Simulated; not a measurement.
# CH2N (doublet): the correlation ladder at distance N1–C2 = 3.274 Å, cc-pVDZ

How much of the correlation energy of CH2N (doublet) does each wave-function method recover here?

The runs use an electronic-structure code, Gaussian basis; cc-pVDZ, core rule «outside noble gas», up to 2 orbitals frozen.

The runs, in order: UHF; CCSD(T) on ROHF; CCSD(T) on UHF; BCCD(T) on ROHF; CISD; CCSDT(Q) on UHF; CASSCF and MRCISD+Q, 3 electrons in 3 orbitals; CASSCF and NEVPT2, 3 electrons in 3 orbitals; CASSCF and MRCISD+Q, 11 electrons in 10 orbitals; CASSCF and NEVPT2, 11 electrons in 10 orbitals.

22 further runs of the same task are left out: 4 for a known fault of the program, 15 that didn't finish, 3 set aside as unsound or not needed.

## 1. The geometry

The geometry derives from a PBE0/def2-TZVP stationary point (not a proven minimum). One bond is set to the value named and the two fragments are kept rigid.

4 atoms, charge 0, spin multiplicity 2.

Atoms are counted from 1 here; the program's logs count them from 0.

Bond lengths: C2–H3 1.099 Å, C2–H4 1.099 Å. Angles: H3–C2–H4 117.1°.

In the tables R marks a restricted open-shell determinant and U an unrestricted one; 'pair' is the active space of 3 electrons in 3 orbitals; 'valence' is the active space of 11 electrons in 10 orbitals; energies count from the table's Hartree-Fock row.

## 2. UHF

File in.yaml:

```yaml
crystal:
  periodic: [false, false, false]
  atoms:
    - {symbol: N, position_ang: [0.000000, 0.000000, 1.679360]}
    - {symbol: C, position_ang: [0.000000, 0.000000, -1.594640]}
    - {symbol: H, position_ang: [0.000000, -0.937350, -2.167569]}
    - {symbol: H, position_ang: [0.000000, 0.937349, -2.167569]}
basis:
  gaussian: {orbitals: cc-pVDZ}
magnetization: {spin_polarized: true, initial_magnetization: 1}
hamiltonian: {xc: hf}
output: {orbitals: {seedname: orbitals}}
```

Command:

```bash
$ dft run in.yaml --threads 1 --pin off --events-out ev --progress --plain --max-ram 2393MiB
```

The program printed:

```text
Functional definition: HF
  name "HF"
  cite "Fock, Z. Phys. 61, 126 (1930) doi:10.1007/BF01340294"
  parent pbe
  exchange = exact_x
  correlation = 0
359 factors; integrals over basis functions are off by at most 6.2e-4 eV
mean field evaluation 1: about -2530.5363 eV, gradient 1.6e1 eV
mean field evaluation 2: about -2530.5364 eV, gradient 1.6e1 eV
mean field evaluation 4: about -2534.1447 eV, gradient 2.5e0 eV
mean field evaluation 8: about -2534.2930 eV, gradient 1.6e-3 eV
mean field evaluation 16: about -2535.9168 eV, gradient 2.5e0 eV
mean field evaluation 32: about -2534.9203 eV, gradient 1.4e0 eV
mean field evaluation 64: about -2535.9428 eV, gradient 4.8e0 eV
mean field evaluation 96: about -2537.5401 eV, gradient 8.9e-1 eV
mean field evaluation 128: about -2537.5562 eV, gradient 6.5e-5 eV
mean field -2539.21341702 eV, -93.3143719350 hartree, gradient 2.4e-6 eV, S^2 2.757890; 6 other end points of the search recorded, 0 dependent functions left out
reference -2539.21341702 eV, -93.3143719350 hartree; 8, 7 occupied and 30, 31 virtual orbitals, 359 factors
Total energy: -2539.21341702 eV, -93.3143719350 hartree
```

Wall time 0.51 s (1 thread of Intel Xeon 6975P-C, shared host).

From the report: ⟨S²⟩ of the determinant 2.758 (pure doublet: 0.75). The determinant is far from a pure spin state, so its energy mixes those of several spin states (harmless only where they are near-degenerate, as at dissociation).

## 3. CCSD(T) on ROHF

Changes to in.yaml since step 2:

```diff
@@ -9,4 +9,4 @@
   gaussian: {orbitals: cc-pVDZ}
-magnetization: {spin_polarized: true, initial_magnetization: 1}
-hamiltonian: {xc: hf}
-output: {orbitals: {seedname: orbitals}}
+magnetization: {spin_polarized: false, initial_magnetization: 1}
+correlation: {method: ccsd_t, electrons: outside_noble_gas}
+output: {forces: true}
```

The command is unchanged.

The program printed, cut to the lines that bear on the results:

```text
Functional definition: HF
  name "HF"
  cite "Fock, Z. Phys. 61, 126 (1930) doi:10.1007/BF01340294"
  parent pbe
[...]
359 factors; integrals over basis functions are off by at most 6.2e-4 eV
[...]
mean field -2534.19923025 eV, -93.1301039698 hartree, gradient 2.3e-6 eV, S^2 0.750000; 29 other end points of the search recorded, 0 dependent functions left out
[...]
determinant -2534.19923025 eV, -93.1301039698 hartree, with singles and doubles -2540.97095761 eV, -93.3789603603 hartree
determinant -2534.19500871 eV, -93.1299488309 hartree, with singles and doubles -2540.96722355 eV, -93.3788231360 hartree
determinant -2534.02404571 eV, -93.1236660568 hartree, with singles and doubles -2540.83779603 eV, -93.3740667625 hartree
determinant -2534.01619179 eV, -93.1233774304 hartree, with singles and doubles -2540.83413749 eV, -93.3739323134 hartree
determinant -2533.85079877 eV, -93.1172993491 hartree, with singles and doubles -2540.68752871 eV, -93.3685445403 hartree
[...]
reference -2534.19923025 eV, -93.1301039698 hartree; 6, 5 occupied and 30, 31 virtual orbitals, 359 factors
second order -5.24920849 eV of doubles, -0.06871979 eV of singles
cycle   1  -6.86327684 eV  change    2.0e-6 eV  update   8.3e-6
[...]
cycle 279  -6.86327192 eV  change  -1.7e-10 eV  update   2.0e-9
perturbative correction -0.22890344 eV, -0.0084120461 hartree
WARN: in the space of 8 natural orbitals, full CI finds another state of this spin 2.430 eV below this run's state, or below the method's energy where it doesn't find this run's state
[...]
the multipliers restart with 30 DIIS vectors
Total energy: -2541.29140561 eV, -93.3907366070 hartree
Atom 0 at     0.000000     0.000000     1.679360 Å, force     0.000000     0.000000    -0.174746 eV/Å
Atom 1 at     0.000000     0.000000    -1.594640 Å, force    -0.000000    -0.000000     2.353884 eV/Å
Atom 2 at     0.000000    -0.937350    -2.167569 Å, force     0.000000    -0.014572    -1.089569 eV/Å
Atom 3 at     0.000000     0.937349    -2.167569 Å, force     0.000000     0.014572    -1.089569 eV/Å
Dipole moment:     0.000000     0.000000    -0.415875 e Å
```

It took 35 s on 1 thread of Intel Xeon 6975P-C, shared host.

From the report: correlation -7.0922 eV; T1 0.010; largest double amplitude 0.35. The report marks this result as in doubt.

## 4. CCSD(T) on UHF

Changes to in.yaml since step 3:

```diff
@@ -9,3 +9,3 @@
   gaussian: {orbitals: cc-pVDZ}
-magnetization: {spin_polarized: false, initial_magnetization: 1}
+magnetization: {spin_polarized: true, initial_magnetization: 1}
 correlation: {method: ccsd_t, electrons: outside_noble_gas}
```

The command is unchanged.

The program printed, cut to the lines that bear on the results:

```text
Functional definition: HF
  name "HF"
  cite "Fock, Z. Phys. 61, 126 (1930) doi:10.1007/BF01340294"
  parent pbe
[...]
359 factors; integrals over basis functions are off by at most 6.2e-4 eV
[...]
mean field -2539.21341702 eV, -93.3143719350 hartree, gradient 2.4e-6 eV, S^2 2.757890; 17 other end points of the search recorded, 0 dependent functions left out
determinant -2539.21341702 eV, -93.3143719350 hartree, with singles and doubles -2544.67839342 eV, -93.5152061133 hartree
determinant -2537.55624965 eV, -93.2534721573 hartree, with singles and doubles -2543.63415295 eV, -93.4768309839 hartree
determinant -2537.55419675 eV, -93.2533967144 hartree, with singles and doubles -2543.63635532 eV, -93.4769119192 hartree
determinant -2537.50621359 eV, -93.2516333661 hartree, with singles and doubles -2543.60652467 eV, -93.4758156631 hartree
[...]
2 core orbitals not correlated: weight in the atoms' cores, before any rotation towards them, 1.000 or more for the frozen orbitals, at most 0.000 for the correlated occupied ones
reference -2539.21341702 eV, -93.3143719350 hartree; 6, 5 occupied and 30, 31 virtual orbitals, 359 factors
second order -4.47830698 eV of doubles, -0.00000000 eV of singles
cycle   1  -5.46498252 eV  change   -6.1e-6 eV  update   5.2e-4
[...]
cycle  13  -5.46522203 eV  change   -1.0e-6 eV  update   2.2e-6
perturbative correction -0.06761155 eV, -0.0024846788 hartree
[...]
Total energy: -2544.74625061 eV, -93.5176998188 hartree
Atom 0 at     0.000000     0.000000     1.679360 Å, force    -0.000000     0.000000    -0.051737 eV/Å
Atom 1 at     0.000000     0.000000    -1.594640 Å, force    -0.000000     0.000000    -1.083800 eV/Å
Atom 2 at     0.000000    -0.937350    -2.167569 Å, force    -0.000000    -0.461391     0.567768 eV/Å
Atom 3 at     0.000000     0.937349    -2.167569 Å, force    -0.000000     0.461391     0.567768 eV/Å
Dipole moment:     0.000000    -0.000000    -0.136911 e Å
```

It took 6.5 s on 1 thread of Intel Xeon 6975P-C, shared host.

From the report: ⟨S²⟩ of the determinant 2.758 (pure doublet: 0.75); correlation -5.5328 eV; T1 0.008; largest double amplitude 0.04. The determinant is far from a pure spin state, so its energy mixes those of several spin states (harmless only where they are near-degenerate, as at dissociation).

## 5. BCCD(T) on ROHF

Changes to in.yaml since step 4:

```diff
@@ -9,4 +9,3 @@
   gaussian: {orbitals: cc-pVDZ}
-magnetization: {spin_polarized: true, initial_magnetization: 1}
-correlation: {method: ccsd_t, electrons: outside_noble_gas}
-output: {forces: true}
+magnetization: {spin_polarized: false, initial_magnetization: 1}
+correlation: {method: bccd_t, electrons: outside_noble_gas}
```

The command is unchanged.

The program printed, cut to the lines that bear on the results:

```text
Functional definition: HF
  name "HF"
  cite "Fock, Z. Phys. 61, 126 (1930) doi:10.1007/BF01340294"
  parent pbe
[...]
359 factors; integrals over basis functions are off by at most 6.2e-4 eV
[...]
mean field -2534.19923025 eV, -93.1301039698 hartree, gradient 2.3e-6 eV, S^2 0.750000; 29 other end points of the search recorded, 0 dependent functions left out
[...]
determinant -2534.19923025 eV, -93.1301039698 hartree, with singles and doubles -2540.97095761 eV, -93.3789603603 hartree
determinant -2534.19500871 eV, -93.1299488309 hartree, with singles and doubles -2540.96722355 eV, -93.3788231360 hartree
determinant -2534.02404571 eV, -93.1236660568 hartree, with singles and doubles -2540.83779603 eV, -93.3740667625 hartree
determinant -2534.01619179 eV, -93.1233774304 hartree, with singles and doubles -2540.83413749 eV, -93.3739323134 hartree
determinant -2533.85079877 eV, -93.1172993491 hartree, with singles and doubles -2540.68752871 eV, -93.3685445403 hartree
[...]
determinant -2533.85079877 eV, -93.1172993491 hartree, with singles and doubles -2540.85790526 eV, -93.3748057631 hartree
determinant -2533.84715116 eV, -93.1171653017 hartree, with singles and doubles -2540.85682589 eV, -93.3747660968 hartree
unrestricted determinant -2539.21341702 eV, -93.3143719350 hartree, S^2 2.7579
2 core orbitals not correlated: weight in the atoms' cores, before any rotation towards them, 1.000 or more for the frozen orbitals, at most 0.000 for the correlated occupied ones
reference -2534.19923025 eV, -93.1301039698 hartree; 6, 5 occupied and 30, 31 virtual orbitals, 359 factors
second order -5.24920849 eV of doubles, -0.06871979 eV of singles
cycle   1  -6.86313253 eV  change    1.5e-4 eV  update   1.2e-3
[...]
cycle   6  -6.86260536 eV  change    1.1e-6 eV  update   1.4e-5
perturbative correction -0.22941220 eV, -0.0084307428 hartree
WARN: in the space of 8 natural orbitals, full CI finds another state of this spin 2.436 eV below this run's state, or below the method's energy where it doesn't find this run's state
Total energy: -2541.29124781 eV, -93.3907308079 hartree
```

It took 14 s on 1 thread of Intel Xeon 6975P-C, shared host.

From the report: correlation -7.0920 eV; largest double amplitude 0.35. The report marks this result as in doubt.

## 6. CISD

Changes to in.yaml since step 5:

```diff
@@ -10,2 +10,2 @@
 magnetization: {spin_polarized: false, initial_magnetization: 1}
-correlation: {method: bccd_t, electrons: outside_noble_gas}
+correlation: {active_space: {ras: {orbitals: [5, 1, 30], electrons: 11, max_holes: 2, max_particles: 2}, fixed_orbitals: true}}
```

Same command.

The program printed, cut to the lines that bear on the results:

```text
Functional definition: HF
  name "HF"
  cite "Fock, Z. Phys. 61, 126 (1930) doi:10.1007/BF01340294"
  parent pbe
[...]
359 factors; integrals over basis functions are off by at most 6.2e-4 eV
[...]
mean field -2534.19923025 eV, -93.1301039698 hartree, gradient 2.3e-6 eV, S^2 0.750000; 25 other end points of the search recorded, 0 dependent functions left out
reference -2534.19923025 eV, -93.1301039698 hartree; 8, 7 occupied and 30, 31 virtual orbitals, 359 factors
state -2540.41551826 eV, -93.3585483406 hartree
Total energy: -2540.41551826 eV, -93.3585483406 hartree
```

Wall time 3.2 s (1 thread of Intel Xeon 6975P-C, shared host).

From the report: 15,794 determinants.

(Part 1 of 2 ends here.)
